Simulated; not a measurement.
According to plane-wave PAW PBE, CdS in the zinc blende structure (F-43m) relaxes to a = 5.927 Å. S has 4 nearest neighbours from 2.57 Å (tetrahedral); Cd has 4 nearest neighbours from 2.57 Å (tetrahedral). Its formation energy from the elements is -64 kJ/mol-atom, with no fitted shifts.

It is gapped at this level: 1.04 eV (direct). The valence maximum lies at Γ and the conduction minimum at Γ. The electron mass is 0.12 mₑ (isotropic).

An equation-of-state fit gives a bulk modulus of 53.4 GPa.

Measured, for comparison: gap (eV) 2.48 [0 K or low temperature; 4 K; as given in arXiv:1206.3780] against 1.04 (no spin–orbit coupling); a (Å) 5.832 [room temperature; as given in arXiv:1206.3780] against 5.927. The calculation is for a static lattice.

The PBE relaxation kept the symmetry of its start. The references are the lowest solids computed at this level, not always the standard phases. Scalar-relativistic: spin–orbit coupling is off unless named, which matters more the heavier the elements.

Potentials: the later of the program's two PAW sets.
